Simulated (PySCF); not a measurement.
Molecule: fluorophosphane (SMILES PF).

Numbering as in the mapped SMILES `[F:1][PH2:2]`. Hydrogens are named by the atom that carries them.

Spin–spin couplings on one PBE0-D3(BJ)/def2-SVP geometry, PySCF 2.14, gas phase, non-relativistic, equivalent pairs averaged; isotopes 31P, 19F, 1H; functional B3LYP.

Reference values (Hz): 1J(P2,F1) = -798.1 (SOPPA(CCSD)/dyall.aae4z+; gas (equilibrium); Rusakov and Rusakova, Molecules 2022, 27, 6145); 1J(P2,H(P2)) = 191.6 (SOPPA(CCSD)/dyall.aae4z+; gas (equilibrium); Rusakov and Rusakova, Molecules 2022, 27, 6145).

Q: How do the couplings (Hz) change with the basis set? Times are CPU seconds on 1 thread of an Intel Xeon 6975P-C, shared host. Far from the basis limit: pcJ-0, def2-TZVP.

A: 
| basis set | functions | 1J(P2,F1) | 1J(P2,H(P2)) | mean abs. error | core-s |
| --- | --- | --- | --- | --- | --- |
| pcJ-0 | 36 | -1360.6 | 39.8 | 357.2 | 0.8 |
| def2-TZVP | 80 | -799.7 | 129.6 | 31.8 | 1.7 |
| pcJ-2 | 153 | -935.9 | 148.6 | 90.4 | 3.7 |
| aug-cc-pVTZ-J | 154 | -951.1 | 148.4 | 98.1 | 3.7 |

Errors compare magnitudes, without vibrational corrections, and the largest couplings weigh most in the mean. Closest: def2-TZVP; furthest: pcJ-0.

The Fermi-contact term samples the wavefunction at the nucleus, which is why sets with added tight s functions (names with J) are made for couplings. Agreement of an ordinary basis with the reference is then largely a cancellation of errors.
